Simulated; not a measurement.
# SiH3O+ (SMILES O[SiH2+]): single points off equilibrium

Aim: energy, forces and dipole at a structure displaced at random from a GFN2-xTB minimum, from CCSD(T) and from density functionals.

Computed with an electronic-structure code, Gaussian basis. Level: single points in def2-TZVPP.

Cores are frozen in the correlated methods.

### Step 1. The starting structure

SMILES `O[SiH2+]`, 5 atoms, charge 1, spin multiplicity 1.

Atoms are counted from 1 here; the program's logs count them from 0.

Bond lengths: O1–Si2 1.567 Å, O1–H3 1.072 Å, Si2–H4 1.360 Å, Si2–H5 1.528 Å. Angles: Si2–O1–H3 161.5°, O1–Si2–H4 114.2°, O1–Si2–H5 120.1°, H4–Si2–H5 125.7°.

Geometry (Å):

```csv
atom,x (Å),y (Å),z (Å)
O1,0.4161,-0.7836,0.3877
Si2,-0.3619,0.3687,-0.3342
H3,1.0314,-1.3104,1.0897
H4,-1.4652,-0.0443,-1.0139
H5,0.1366,1.8098,-0.2343
```

### Step 2. CCSD(T)/def2-TZVPP

Contents of run/in.yaml:

```yaml
crystal:
  periodic: [false, false, false]
  atoms:
    - {symbol: O, position_ang: [0.416100, -0.783600, 0.387700]}
    - {symbol: Si, position_ang: [-0.361900, 0.368700, -0.334200]}
    - {symbol: H, position_ang: [1.031400, -1.310400, 1.089700]}
    - {symbol: H, position_ang: [-1.465200, -0.044300, -1.013900]}
    - {symbol: H, position_ang: [0.136600, 1.809800, -0.234300]}
basis:
  gaussian: {orbitals: def2-TZVPP}
total_charge: 1
correlation: {method: ccsd_t}
output: {forces: true}
```

The command line of these runs was not kept.

The program printed, cut to the lines that bear on the results:

```text
Functional definition: HF
  name "HF"
  cite "Fock, Z. Phys. 61, 126 (1930) doi:10.1007/BF01340294"
  parent pbe
[...]
673 factors; integrals over basis functions are off by at most 1.0e-3 eV
[...]
mean field -9940.61816827 eV, -365.3109796910 hartree, gradient 4.1e-6 eV, S^2 0.000000; 0 other end points of the search recorded, 0 dependent functions left out
6 core orbitals not correlated: weight in the atoms' cores, before any rotation towards them, 1.000 or more for the frozen orbitals, at most 0.000 for the correlated occupied ones
reference -9940.61816827 eV, -365.3109796910 hartree; 6, 6 occupied and 103, 103 virtual orbitals, 673 factors
second order -9.33940324 eV of doubles, -0.00000000 eV of singles
cycle   1  -9.48286141 eV  change   -1.4e-1 eV  update   7.5e-2
[...]
cycle  10  -9.81422045 eV  change    6.8e-6 eV  update   6.4e-6
perturbative correction -0.32211023 eV, -0.0118373327 hartree
[...]
Total energy: -9950.75449895 eV, -365.6834829728 hartree
Atom 0 at     0.416100    -0.783600     0.387700 Å, force     1.596657    -1.567617     2.113900 eV/Å
Atom 1 at    -0.361900     0.368700    -0.334200 Å, force     3.072755     1.011708     2.042365 eV/Å
Atom 2 at     1.031400    -1.310400     1.089700 Å, force    -2.242372     2.289102    -2.700803 eV/Å
Atom 3 at    -1.465200    -0.044300    -1.013900 Å, force    -2.019474    -0.665643    -1.333246 eV/Å
Atom 4 at     0.136600     1.809800    -0.234300 Å, force    -0.407566    -1.067550    -0.122216 eV/Å
Dipole moment:    -0.006446     0.176182     0.040848 e Å
```

It took 6.5 s on 4 threads, shared host; peak memory 0.73 GiB.

### Step 3. PBE0-D4/def2-TZVPP

Edit run/in.yaml of step 2 so:

```diff
@@ -11,3 +11,3 @@
 total_charge: 1
-correlation: {method: ccsd_t}
-output: {forces: true}
+hamiltonian: {xc: pbe0, dispersion: d4}
+output: {forces: true, orbitals: {seedname: orbitals}}
```

The log in run was not kept; the run's report gives a total energy of -9960.765053 eV.

Wall time 0.6 s (4 threads, shared host); peak memory 0.13 GiB.

### Step 4. wB97M-V/def2-TZVPP

Edit run/in.yaml of step 3 so:

```diff
@@ -11,3 +11,3 @@
 total_charge: 1
-hamiltonian: {xc: pbe0, dispersion: d4}
-output: {forces: true, orbitals: {seedname: orbitals}}
+hamiltonian: {xc: {name: wB97M-V}}
+output: {forces: true}
```

The log in run was not kept; the run's report gives a total energy of -9965.107777 eV.

It took 1.7 s on 4 threads, shared host; peak memory 0.18 GiB.

### Step 5. r2SCAN-D4/def2-TZVPP

Edit run/in.yaml of step 4 so:

```diff
@@ -11,3 +11,3 @@
 total_charge: 1
-hamiltonian: {xc: {name: wB97M-V}}
+hamiltonian: {xc: r2scan, dispersion: d4}
 output: {forces: true}
```

The program printed, cut to the lines that bear on the results:

```text
Functional definition: r2SCAN
  name "r2SCAN"
  cite "Furness, Kaplan, Ning, Perdew & Sun, J. Phys. Chem. Lett. 11, 8208 (2020) doi:10.1021/acs.jpclett.0c02405"
  cite "Furness, Kaplan, Ning, Perdew & Sun, J. Phys. Chem. Lett. 11, 9248 (2020) doi:10.1021/acs.jpclett.0c03077"
  parent r2scan
[...]
616 factors; their error is unknown
[...]
mean field -9964.54923728 eV, -366.1904302561 hartree, gradient 9.1e-6 eV, S^2 0.000000; 0 other end points of the search recorded, 0 dependent functions left out
[...]
reference -9964.54924734 eV, -366.1904306259 hartree; 12, 12 occupied and 103, 103 virtual orbitals, 616 factors
Total energy: -9964.55799606 eV, -366.1907521353 hartree
Atom 0 at     0.416100    -0.783600     0.387700 Å, force     1.497163    -1.441736     2.014266 eV/Å
Atom 1 at    -0.361900     0.368700    -0.334200 Å, force     3.125270     0.908433     2.088489 eV/Å
Atom 2 at     1.031400    -1.310400     1.089700 Å, force    -2.182080     2.221717    -2.633018 eV/Å
Atom 3 at    -1.465200    -0.044300    -1.013900 Å, force    -2.091314    -0.728735    -1.370012 eV/Å
Atom 4 at     0.136600     1.809800    -0.234300 Å, force    -0.349039    -0.959679    -0.099725 eV/Å
Dipole moment:     0.000912     0.160743     0.047645 e Å
```

It took 1 s on 4 threads, shared host; peak memory 0.1 GiB.

### Step 6. PBE-D4/def2-TZVPP

Edit run/in.yaml of step 5 so:

```diff
@@ -11,3 +11,3 @@
 total_charge: 1
-hamiltonian: {xc: r2scan, dispersion: d4}
+hamiltonian: {xc: pbe, dispersion: d4}
 output: {forces: true}
```

The program printed, cut to the lines that bear on the results:

```text
Functional definition: PBE
  name "PBE"
  cite "Perdew, Burke & Ernzerhof, Phys. Rev. Lett. 77, 3865 (1996) doi:10.1103/PhysRevLett.77.3865"
  parent pbe
[...]
616 factors; their error is unknown
[...]
mean field -9960.01218646 eV, -366.0236967136 hartree, gradient 4.5e-5 eV, S^2 0.000000; 0 other end points of the search recorded, 0 dependent functions left out
[...]
reference -9960.01222036 eV, -366.0236979594 hartree; 12, 12 occupied and 103, 103 virtual orbitals, 616 factors
Total energy: -9960.05222688 eV, -366.0251681720 hartree
Atom 0 at     0.416100    -0.783600     0.387700 Å, force     1.579340    -1.723069     2.056537 eV/Å
Atom 1 at    -0.361900     0.368700    -0.334200 Å, force     2.911963     1.247886     1.880175 eV/Å
Atom 2 at     1.031400    -1.310400     1.089700 Å, force    -1.962532     2.030120    -2.386858 eV/Å
Atom 3 at    -1.465200    -0.044300    -1.013900 Å, force    -2.265652    -0.823489    -1.471833 eV/Å
Atom 4 at     0.136600     1.809800    -0.234300 Å, force    -0.263119    -0.731449    -0.078020 eV/Å
Dipole moment:     0.003372     0.153682     0.049385 e Å
```

Run time: 0.5 s. Hardware: 4 threads, shared host; peak memory 0.09 GiB.

### Step 7. SPW92/def2-TZVPP

Edit run/in.yaml of step 6 so:

```diff
@@ -11,3 +11,3 @@
 total_charge: 1
-hamiltonian: {xc: pbe, dispersion: d4}
+hamiltonian: {xc: lda}
 output: {forces: true}
```

The log in run was not kept; the run's report gives a total energy of -9919.468699 eV.

Run time: 0.35 s. Hardware: 4 threads, shared host; peak memory 0.08 GiB.

### Step 8. revPBE-D4/def2-TZVPP

Edit run/in.yaml of step 7 so:

```diff
@@ -11,3 +11,3 @@
 total_charge: 1
-hamiltonian: {xc: lda}
+hamiltonian: {xc: {name: revPBE}, dispersion: d4}
 output: {forces: true}
```

The log in run was not kept; the run's report gives a total energy of -9964.225818 eV.

Wall time 0.55 s (4 threads, shared host); peak memory 0.07 GiB.

### Step 9. Side by side

```csv
method,RMS force component (eV/Å),RMS error against CCSD(T) (eV/Å),angle to CCSD(T) forces (°)
CCSD(T),1.813,reference,reference
PBE0-D4,1.824,0.099,3.1
wB97M-V,1.773,0.058,1.4
r2SCAN-D4,1.785,0.077,2.3
PBE-D4,1.742,0.203,6.1
SPW92,1.686,0.296,8.8
revPBE-D4,1.767,0.232,7.3
```

Energy less the free neutral atoms in their ground states at the same level (atoms from separate runs):

Differences are taken before rounding.

```csv
method,rung,energy less atoms (kJ/mol),from CCSD(T) (kJ/mol)
SPW92,LDA,-980.3,-246.2
PBE-D4,GGA,-771.3,-37.1
revPBE-D4,GGA,-734.0,+0.1
r2SCAN-D4,meta-GGA,-764.3,-30.1
PBE0-D4,hybrid,-735.6,-1.5
wB97M-V,range-separated hybrid,-784.9,-50.8
Hartree-Fock,wavefunction,-380.9,+353.2
MP2,wavefunction,-763.0,-28.9
CCSD,wavefunction,-717.0,+17.1
CCSD(T),wavefunction,-734.1,0
```

Cost and force error (times from a shared host):

```csv
method,time,RMS force error (eV/Å)
CCSD(T),6.5 s,0
PBE0-D4,0.6 s,0.099
wB97M-V,1.7 s,0.058
r2SCAN-D4,1 s,0.077
PBE-D4,0.5 s,0.203
SPW92,0.35 s,0.296
revPBE-D4,0.55 s,0.232
```

### Step 10. What came out

| quantity | value |
| --- | --- |
| energy less free atoms, CCSD(T)/def2-TZVPP | -734.1 kJ/mol |
| RMS force component | 1.686 to 1.824 eV/Å over the methods |
| RMS force error | PBE0-D4 0.099, wB97M-V 0.058, r2SCAN-D4 0.077, PBE-D4 0.203, SPW92 0.296, revPBE-D4 0.232 eV/Å |
| HOMO and LUMO, PBE0-D4 | -16.08 and -8.68 eV |
| T1 diagnostic | 0.015 |

What this shows: Against CCSD(T) the functionals' energies less atoms differ by -246.2 to +0.1 kJ/mol, PBE-D4 by -37.1 kJ/mol. A larger basis would deepen the CCSD(T) value, while the functionals are nearly converged already, so the order here is not reliable. The forces of wB97M-V come nearest to CCSD(T), those of SPW92 are farthest. Frozen-core CCSD(T) forces in triple zeta carry basis errors of their own, and this is one geometry, so small gaps rank nothing.
